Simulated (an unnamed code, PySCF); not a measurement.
For zinc-blende InP, HSE06-D3(BJ) in the unnamed code (PAW) gives:

* **equilibrium lattice constant a**: 5.829 Å
* **bulk modulus B0**: 76.5 GPa
* **cohesive energy**: 3.57 eV/atom

Q: What does CCSD(T) in PySCF (GTH pseudopotentials, Gaussian basis, In 4d shell left out of the correlation) give for the same quantities?

A: 
- lattice constant a: 5.991 Å (grows by 2.8 %)
- bulk modulus: 66.5 GPa (drops by 13 %)
- cohesive energy: 3.33 eV/atom (shrinks by 0.24 eV/atom)

The CCSD(T) values carry estimated numerical uncertainties of 0.02 Å, 2 GPa and 0.16 eV/atom, so the shift in cohesive energy is only roughly known. These leave out the effect of the uncorrelated In 4d shell, whose correlation would tend to shorten the bonds.

For comparison: lattice constant a 5.858 Å (measured, static lattice: zero-point anharmonic expansion removed; as tabulated in Mejia-Rodriguez and Trickey (2018), arXiv:1807.09216); bulk modulus 72 GPa (measured, 0 K value with the zero-point phonon effect removed; as tabulated in Mejia-Rodriguez and Trickey (2018), arXiv:1807.09216).

Changes are worked out from the printed values.

Unless a cell is named, each level is at its own relaxed cell (HSE06-D3(BJ) 24.75, CCSD(T) 26.88 Å³/atom).

Levels without +SOC leave out spin–orbit coupling, which shifts energies and cells of such heavy elements.

The unnamed code's density-functional and Hartree–Fock values are scalar-relativistic unless marked +SOC, with PAW data made under PBE.

The unnamed code is a first-principles code.
